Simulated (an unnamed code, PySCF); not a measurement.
Species: aziridine, C₂H₅N, charge 0, multiplicity 1. SMILES: C1CN1
Geometry: optimised at B3LYP-D3(BJ)/def2-TZVP (unnamed code).

M06-2X/6-31G* (5d) beside other levels, property by property. Set-up: no spin-orbit coupling; 6-31G* and kin with 6d, 5d where marked; frozen cores in correlated levels; non-relativistic; no dispersion term unless named; atomisation electronic, to ground-state atoms; open shells spin-unrestricted. Basis-set limits of correlation are two-point, X^-3; Hartree-Fock from the larger set. The bracket is a focal-point correction in the basis named. First-principles rows: single points at B3LYP-D3(BJ) geometries (unnamed code), with unscaled harmonic terms from B3LYP/6-31G* at its own minima, enthalpies of formation by atomisation with measured atoms.

Measured values: G2/97 table in ASE (Curtiss et al.); they hold spin-orbit and core effects, anharmonicity. Coupled cluster (unnamed code) is a level with limits of its own, used here on species with T1 under 0.025 (0.045 for open shells) and stable references: RI-MP2/CBS(cc-pVTZ,cc-pVQZ)+[CCSD(T)-MP2]/cc-pVTZ.

```tsv
property	M06-2X/6-31G* (5d) (PySCF)	HF/6-31G* (unnamed code)	BP86/def2-SVP (PySCF)	PBE0/def2-TZVPD (unnamed code)	to compare with
enthalpy of formation at 298 K (kcal/mol)	30.9	249.3	2.1	26.4	30.2 measured
C-H bond dissociation enthalpy at 298 K, to [CH]1CN1 + H atom (kcal/mol)	104.6	81.8	100.3	100.0	105.6 coupled cluster
atomisation energy (kcal/mol)	720.0	501.7	748.8	724.5	719.2 coupled cluster
```

As the rows show:
- enthalpy of formation at 298 K: M06-2X/6-31G* (5d) lies 0.7 kcal/mol above the measured value.
- C-H bond dissociation enthalpy at 298 K, to [CH]1CN1 + H atom: M06-2X/6-31G* (5d) lies 1.0 kcal/mol below coupled cluster.
- atomisation energy: M06-2X/6-31G* (5d) lies 0.8 kcal/mol above coupled cluster.

The properties are those with a value to compare with, at most eight drawn at random. No case is left out for the size of its miss. Left out are saddle points of the reference geometry, anions that the best level run finds unbound, excited spin states, species near biochemistry, cases with under five habitual levels, runs that failed or whose electronic state is in doubt, and table entries that another table contradicts.
